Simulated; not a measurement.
# CH₂N (quartet): one geometry, many settings at angle C2–N1–H3 = 89.0°

What do other methods and options give for CH₂N (quartet) at this geometry, and how long do they take?

The runs use an electronic-structure code, Gaussian basis; the settings change from run to run.

13 further runs of the same task are left out: 1 for a mislabelled method, 11 that didn't finish, 1 set aside as unsound or not needed.

## 1. What is computed

The geometry derives from a PBE0/def2-TZVP stationary point (not a proven minimum). One angle is set to the value named; bond lengths are kept.

4 atoms, charge 0, spin multiplicity 4.

Atoms are counted from 1 here; the program's logs count them from 0.

Bond lengths: N1–C2 1.434 Å, N1–H3 1.028 Å, C2–H4 1.090 Å. Angles: C2–N1–H3 89.0°, N1–C2–H4 121.0°.

## 2. MP2 on UHF/cc-pVDZ

The input, in.yaml:

```yaml
crystal:
  periodic: [false, false, false]
  atoms:
    - {symbol: N, position_ang: [-0.000981, -0.253463, 0.639803]}
    - {symbol: C, position_ang: [0.083703, 0.230036, -0.707348]}
    - {symbol: H, position_ang: [-0.245787, 0.696827, 0.946381]}
    - {symbol: H, position_ang: [-0.737987, 0.084247, -1.408489]}
basis:
  gaussian: {orbitals: cc-pVDZ}
magnetization: {spin_polarized: true, initial_magnetization: 3}
correlation: {method: mp2, electrons: valence}
output: {forces: true}
```

Started as:

```sh
$ dft run in.yaml --threads 1 --pin off --events-out ev --progress --plain --max-ram 2393MiB
```

What it wrote:

```text
Functional definition: HF
  name "HF"
  cite "Fock, Z. Phys. 61, 126 (1930) doi:10.1007/BF01340294"
  parent pbe
  exchange = exact_x
  correlation = 0
359 factors; integrals over basis functions are off by at most 1.1e-3 eV
mean field evaluation 1: about -2537.4107 eV, gradient 1.2e1 eV
mean field evaluation 2: about -2537.4120 eV, gradient 1.2e1 eV
mean field evaluation 4: about -2538.8660 eV, gradient 1.8e0 eV
mean field evaluation 8: about -2538.9859 eV, gradient 2.5e-1 eV
mean field -2538.99072923 eV, -93.3061883097 hartree, gradient 2.4e-6 eV, S^2 3.763832; 0 other end points of the search recorded, 0 dependent functions left out
2 core orbitals not correlated: weight in the atoms' cores, before any rotation towards them, 1.000 or more for the frozen orbitals, at most 0.000 for the correlated occupied ones
reference -2538.99072923 eV, -93.3061883097 hartree; 7, 4 occupied and 29, 32 virtual orbitals, 359 factors
second order -5.92533353 eV of doubles, -0.00000000 eV of singles
the calculation of the forces begins
mean field evaluation 16: about -2538.9907 eV, gradient 2.4e-6 eV
Total energy: -2544.91606276 eV, -93.5239403005 hartree
Atom 0 at    -0.000981    -0.253463     0.639803 Å, force    -0.095550     0.344620     0.512802 eV/Å
Atom 1 at     0.083703     0.230036    -0.707348 Å, force     0.712257    -0.424927    -2.030045 eV/Å
Atom 2 at    -0.245787     0.696827     0.946381 Å, force    -0.308263     0.086232     1.763282 eV/Å
Atom 3 at    -0.737987     0.084247    -1.408489 Å, force    -0.308444    -0.005926    -0.246039 eV/Å
Dipole moment:    -0.136823     0.264999    -0.036026 e Å
```

It took 0.33 s on 1 thread of Arm Neoverse V1, shared host.

From the report: ⟨S²⟩ of the determinant 3.764 (pure quartet: 3.75).

## 3. BCCD(T) on UHF/cc-pVDZ

Changes to in.yaml since step 2:

```diff
@@ -8,5 +8,4 @@
 basis:
-  gaussian: {orbitals: cc-pVDZ}
+  gaussian: {orbitals: cc-pVDZ, fitting: {mean_field: def2-universal-jkfit}}
 magnetization: {spin_polarized: true, initial_magnetization: 3}
-correlation: {method: mp2, electrons: valence}
-output: {forces: true}
+correlation: {method: bccd_t, electrons: valence, diis_vectors: 1}
```

The command is unchanged.

What it wrote, cut to the lines that bear on the results:

```text
Functional definition: HF
  name "HF"
  cite "Fock, Z. Phys. 61, 126 (1930) doi:10.1007/BF01340294"
  parent pbe
[...]
188 factors; integrals over basis functions are off by at most 2.6e-1 eV
[...]
mean field -2538.98939102 eV, -93.3061391312 hartree, gradient 9.0e-6 eV, S^2 3.763832; 1 other end points of the search recorded, 0 dependent functions left out
determinant -2538.98939102 eV, -93.3061391312 hartree, with singles and doubles -2545.75897690 eV, -93.5549168235 hartree
determinant -2536.56441910 eV, -93.2170230569 hartree, with singles and doubles -2543.51896965 eV, -93.4725980754 hartree
2 core orbitals not correlated: weight in the atoms' cores, before any rotation towards them, 1.000 or more for the frozen orbitals, at most 0.000 for the correlated occupied ones
reference -2538.98939102 eV, -93.3061391312 hartree; 7, 4 occupied and 29, 32 virtual orbitals, 188 factors
second order -5.92360096 eV of doubles, -0.00000000 eV of singles
cycle   1  -6.76115371 eV  change    8.4e-3 eV  update   5.3e-3
[...]
cycle  18  -6.76056404 eV  change    3.4e-6 eV  update   1.2e-5
perturbative correction -0.17040106 eV, -0.0062621233 hartree
Total energy: -2545.92035612 eV, -93.5608474004 hartree
```

Run time: 1.1 s. Hardware: 1 thread of Arm Neoverse V1, shared host.

From the report: ⟨S²⟩ of the determinant 3.764 (pure quartet: 3.75); correlation -6.9310 eV; largest double amplitude 0.02.

## 4. BCCD on UHF/6-31G

Changes to in.yaml since step 3:

```diff
@@ -8,4 +8,5 @@
 basis:
-  gaussian: {orbitals: cc-pVDZ, fitting: {mean_field: def2-universal-jkfit}}
+  gaussian: {orbitals: 6-31G}
 magnetization: {spin_polarized: true, initial_magnetization: 3}
-correlation: {method: bccd_t, electrons: valence, diis_vectors: 1}
+correlation: {method: bccd, electrons: outside_noble_gas}
+output: {forces: true}
```

Launched as before.

What it wrote, cut to the lines that bear on the results:

```text
Functional definition: HF
  name "HF"
  cite "Fock, Z. Phys. 61, 126 (1930) doi:10.1007/BF01340294"
  parent pbe
[...]
323 factors; integrals over basis functions are off by at most 2.6e-4 eV
[...]
mean field -2537.42541736 eV, -93.2486641594 hartree, gradient 1.7e-6 eV, S^2 3.762482; 1 other end points of the search recorded, 0 dependent functions left out
determinant -2537.42541736 eV, -93.2486641594 hartree, with singles and doubles -2541.62913509 eV, -93.4031479364 hartree
determinant -2535.25957522 eV, -93.1690709287 hartree, with singles and doubles -2539.60056874 eV, -93.3285994981 hartree
2 core orbitals not correlated: weight in the atoms' cores, before any rotation towards them, 1.000 or more for the frozen orbitals, at most 0.000 for the correlated occupied ones
reference -2537.42541736 eV, -93.2486641594 hartree; 7, 4 occupied and 13, 16 virtual orbitals, 323 factors
second order -3.54543711 eV of doubles, -0.00000000 eV of singles
cycle   1  -4.19675254 eV  change    7.0e-3 eV  update   4.8e-3
[...]
cycle  13  -4.19520309 eV  change    4.2e-8 eV  update   4.0e-7
[...]
Total energy: -2541.62062046 eV, -93.4028350295 hartree
Atom 0 at    -0.000981    -0.253463     0.639803 Å, force    -0.129658     0.095593     1.257446 eV/Å
Atom 1 at     0.083703     0.230036    -0.707348 Å, force     0.792420    -0.396300    -3.556013 eV/Å
Atom 2 at    -0.245787     0.696827     0.946381 Å, force    -0.443841     0.289736     2.519360 eV/Å
Atom 3 at    -0.737987     0.084247    -1.408489 Å, force    -0.218921     0.010971    -0.220792 eV/Å
Dipole moment:    -0.137411     0.341561    -0.091495 e Å
```

Wall time 0.84 s (1 thread of Arm Neoverse V1, shared host).

From the report: ⟨S²⟩ of the determinant 3.762 (pure quartet: 3.75); correlation -4.1952 eV; largest double amplitude 0.03.

## 5. BCCD(T)/def2-SVP

Changes to in.yaml since step 4:

```diff
@@ -8,5 +8,6 @@
 basis:
-  gaussian: {orbitals: 6-31G}
+  gaussian: {orbitals: def2-SVP}
 magnetization: {spin_polarized: true, initial_magnetization: 3}
-correlation: {method: bccd, electrons: outside_noble_gas}
-output: {forces: true}
+hamiltonian: {xc: {name: B3LYP}}
+correlation: {method: bccd_t, electrons: valence}
+accuracy: high
```

Launched as before.

What it wrote, cut to the lines that bear on the results:

```text
Functional definition: B3LYP
  name "B3LYP"
  cite "Stephens, Devlin, Chabalowski & Frisch, J. Phys. Chem. 98, 11623 (1994) doi:10.1021/j100096a001"
  cite "Becke, Phys. Rev. A 38, 3098 (1988) doi:10.1103/PhysRevA.38.3098"
  cite "Lee, Yang & Parr, Phys. Rev. B 37, 785 (1988) doi:10.1103/PhysRevB.37.785"
  cite "Vosko, Wilk & Nusair, Can. J. Phys. 58, 1200 (1980) doi:10.1139/p80-159"
[...]
848 factors; integrals over basis functions are off by at most 3.0e-9 eV
[...]
mean field -2550.63500186 eV, -93.7341074358 hartree, gradient 2.6e-8 eV, S^2 3.754814; 0 other end points of the search recorded, 0 dependent functions left out
2 core orbitals not correlated: weight in the atoms' cores, before any rotation towards them, 1.000 or more for the frozen orbitals, at most 0.000 for the correlated occupied ones
reference -2536.40330776 eV, -93.2111023244 hartree; 7, 4 occupied and 29, 32 virtual orbitals, 848 factors
second order -6.22410198 eV of doubles, -0.21717977 eV of singles
cycle   1  -6.80728845 eV  change   -3.7e-1 eV  update   5.3e-2
[...]
cycle  29  -7.02007002 eV  change  -3.4e-10 eV  update  7.2e-10
perturbative correction -0.16961758 eV, -0.0062333309 hartree
Total energy: -2543.59299536 eV, -93.4753184703 hartree
```

Run time: 4.3 s. Hardware: 1 thread of Arm Neoverse V1, shared host.

From the report: ⟨S²⟩ of the determinant 3.755 (pure quartet: 3.75); correlation -7.1897 eV; largest double amplitude 0.03.

## 6. CCSD(T) on UHF/cc-pVDZ

Changes to in.yaml since step 5:

```diff
@@ -8,6 +8,5 @@
 basis:
-  gaussian: {orbitals: def2-SVP}
+  gaussian: {orbitals: cc-pVDZ}
 magnetization: {spin_polarized: true, initial_magnetization: 3}
-hamiltonian: {xc: {name: B3LYP}}
-correlation: {method: bccd_t, electrons: valence}
+correlation: {method: ccsd_t, electrons: outside_noble_gas}
 accuracy: high
```

Same command.

What it wrote, cut to the lines that bear on the results:

```text
Functional definition: HF
  name "HF"
  cite "Fock, Z. Phys. 61, 126 (1930) doi:10.1007/BF01340294"
  parent pbe
[...]
822 factors; integrals over basis functions are off by at most 3.2e-9 eV
[...]
mean field -2538.99076677 eV, -93.3061896892 hartree, gradient 2.2e-8 eV, S^2 3.763832; 1 other end points of the search recorded, 0 dependent functions left out
determinant -2538.99076677 eV, -93.3061896892 hartree, with singles and doubles -2545.76011216 eV, -93.5549585436 hartree
determinant -2536.56579449 eV, -93.2170736015 hartree, with singles and doubles -2543.51987499 eV, -93.4726313463 hartree
2 core orbitals not correlated: weight in the atoms' cores, before any rotation towards them, 1.000 or more for the frozen orbitals, at most 0.000 for the correlated occupied ones
reference -2538.99076677 eV, -93.3061896892 hartree; 7, 4 occupied and 29, 32 virtual orbitals, 822 factors
second order -5.92533664 eV of doubles, -0.00000000 eV of singles
cycle   1  -6.76949068 eV  change   -1.5e-4 eV  update   1.9e-3
[...]
cycle  21  -6.77069223 eV  change  -2.2e-10 eV  update  9.4e-10
perturbative correction -0.15953068 eV, -0.0058626444 hartree
Total energy: -2545.92098969 eV, -93.5608706838 hartree
```

Wall time 2.3 s (1 thread of Arm Neoverse V1, shared host).

From the report: ⟨S²⟩ of the determinant 3.764 (pure quartet: 3.75); correlation -6.9302 eV; T1 0.018; largest double amplitude 0.02.

## 7. All runs side by side

Where basis and cores are those of an earlier UCCSDT(Q)/cc-pVDZ run (-2545.9538 eV), and the state is the same kind, the miss against it is given.

| level | correlated | functions | energy (eV) | from UCCSDT(Q) (meV) | time |
| --- | --- | --- | --- | --- | --- |
| MP2 on UHF/cc-pVDZ | valence | 38 | -2544.9161 | 1037.8 | 0.33 s |
| BCCD(T) on UHF/cc-pVDZ | valence | 38 | -2545.9204 | 33.5 | 1.1 s |
| BCCD on UHF/6-31G | outside noble gas | 22 | -2541.6206 |  | 0.84 s |
| BCCD(T)/def2-SVP (on B3LYP orbitals) | valence | 38 | -2543.5930 |  | 4.3 s |
| CCSD(T) on UHF/cc-pVDZ | outside noble gas | 38 | -2545.9210 | 32.8 | 2.3 s |

## 8. Results

```
quantity                                        value
    runs                                            5
quickest                   MP2 on UHF/cc-pVDZ, 0.33 s
 slowest  BCCD(T)/def2-SVP (on B3LYP orbitals), 4.3 s
```

What this shows: Total energies in different bases, with other cores or another treatment of relativity can't be set against each other. BCCD(T)/def2-SVP (on B3LYP orbitals) took 13 times as long as MP2 on UHF/cc-pVDZ; the jobs differ in more than the method. Among the correlated runs with a miss given, it spans +33 to +1038 meV.
